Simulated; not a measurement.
Task: PbO$_{2}$ (rutile, P4_2/mnm) is relaxed with the unnamed program at the PBE level (PAW). What lattice parameters of the conventional cell result?

Result: a = 5.081 Å, c = 3.444 Å.

Task: Give the free coordinates with the occupied sites.

Result: In one choice of origin and axes:

```json
[
 {"atom": "Pb", "site": "2a", "symmetry": "m.mm", "x": "0.0000", "y": "0.0000", "z": "0.0000"},
 {"atom": "O", "site": "4f", "symmetry": "m.2m", "x": "0.3080", "y": "0.3080", "z": "0.0000"}
]
```

Task: Is it a metal or does it have a gap at this level?

Result: No gap at this level.

Measured, for comparison: a (Å) 4.958 [room temperature; as given in Zenji Hiroi, Progress in Solid State Chemistry (2015), arXiv:1503.02262] against 5.081; c (Å) 3.388 [room temperature; as given in Zenji Hiroi, Progress in Solid State Chemistry (2015), arXiv:1503.02262] against 3.444. The calculation is for a static lattice.

The PBE relaxation kept the symmetry of its start; of distortions, only those at the zone centre were tested. Spin–orbit coupling is left out wherever it is not named.

Potentials: the later of the program's two PAW sets.
